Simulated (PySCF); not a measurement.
## `Fc1ccccc1`: ΔSCF against reference XPS values

What was measured (core binding energies): C 1s of C5 290.56 eV [1]; C 1s of C3/C7 290.69 eV [1]; C 1s of C4/C6 290.75 eV [1]; C 1s of C2 292.70 eV [2]; C 1s of C2 292.81 eV [1]; F 1s of F1 692.88 eV [3]. Sources and the comparison follow the method.

Compound: C6H5F.
Numbering: `[F:1][c:2]1[cH:3][cH:4][cH:5][cH:6][cH:7]1`

Level of theory: delta-SCF UKS SCAN, pcX-3 on the ionised atom, pcseg-2 elsewhere, spin-free X2C (PySCF 2.14.0). Binding energies are ΔSCF values: E(core-ionised, relaxed orbitals) − E(ground state) at a fixed geometry, referred to the vacuum level.

```tsv
atom	environment	level	this calculation (eV)	reference (eV)	difference (eV)	source
C5	aromatic CH carbon	C 1s	290.28	290.56	-0.28	[1]
C3/C7	aromatic CH carbon	C 1s	290.42	290.69	-0.27	[1]
C4/C6	aromatic CH carbon	C 1s	290.49	290.75	-0.26	[1]
C2	aromatic C–F carbon	C 1s	292.59	292.70	-0.11	[2]
C2	aromatic C–F carbon	C 1s	292.59	292.81	-0.22	[1]
F1	aryl fluorine	F 1s	692.80	692.88	-0.08	[3]
```

[1] measured, gas; Wang, Chong, Molecules 2025, 30, 2887 (The role of exchange energy in modeling core-electron binding energies of strongly polar bonds) Note: vertical.
[2] measured, gas; Chong, Molecules 2021, 26, 1947 (electron spectra of vapor-phase indole and four azaindoles)
[3] measured, gas; Jolly, The use of core electron binding energies as bench marks for the comparison of valence shell ionization potentials, LBL-11396 (1980); values from Bakke, Chen, Jolly 1980

**Question.** How well does this level of theory reproduce the measurements here?

**Answer.** Over the 6 different measured values (5 distinct lines) the mean signed difference is -0.20 eV, the mean unsigned one 0.20 eV and the largest 0.28 eV. The calculation is vertical and has no vibrational structure, and measured positions depend on the energy calibration.

The listed C 1s values span 2.31 eV, from C5 (bonded to 2 C (aromatic in the SMILES) and H) to C2 (bonded to F and 2 C (aromatic in the SMILES)). Summing the Pauling electronegativity differences to the bonded atoms, each weighted by its formal bond order, gives -0.35 for the lowest site and +1.43 for the highest; no listed site has a larger sum than the highest.

The first atom of each set that the bonding makes equivalent was ionised and stands for the set. Isolated species at its PBE0-D3(BJ)/def2-TZVP geometry, gas phase.

The PySCF run behind this (12 atoms in its input) needed 67 s on 2 threads of Intel Xeon 6975P-C, with a peak memory of 1.8 GiB. The host was shared with other jobs.
